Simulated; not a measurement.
LaCuSeO in space group P4/nmm (No. 129; La on 2c, Cu on 2b, Se on 2c, O on 2a) is relaxed with plane-wave PAW PBEsol. What lattice parameters of the conventional cell result?

a = 4.016 Å, c = 8.638 Å.

Give the free coordinates with the occupied sites.

In one choice of origin and axes:

```csv
atom,site,symmetry,x,y,z
La,2c,4mm,0.5000,0.0000,0.1427
Cu,2b,-4m2,0.5000,0.5000,0.5000
Se,2c,4mm,0.0000,0.5000,0.3314
O,2a,-4m2,0.0000,0.0000,0.0000
```

Is it a metal or does it have a gap at this level?

A gap of 1.42 eV, direct.

Measured, for comparison: gap (eV) 2.80 [optical gap; temperature not stated; as given in Jiangang He, Cesare Franchini, Journal of Physics Condensed Matter (2017), arXiv:1706.08159] against 1.42 with PBEsol. The calculation is for a static lattice.

The workflow started from a Materials Project entry (that database holds measured and hypothetical structures alike); the Crystallography Open Database files this formula in space group No. 129, but the cells were not matched. Its standing as an ambient phase is unchecked. The PBEsol relaxation kept the symmetry of its start; whether a distortion lowers the energy is not shown. No spin polarisation was allowed. No Hubbard U is applied. Scalar-relativistic: spin–orbit coupling is off unless named, which matters more the heavier the elements.

Potentials: the later of the program's two PAW sets.
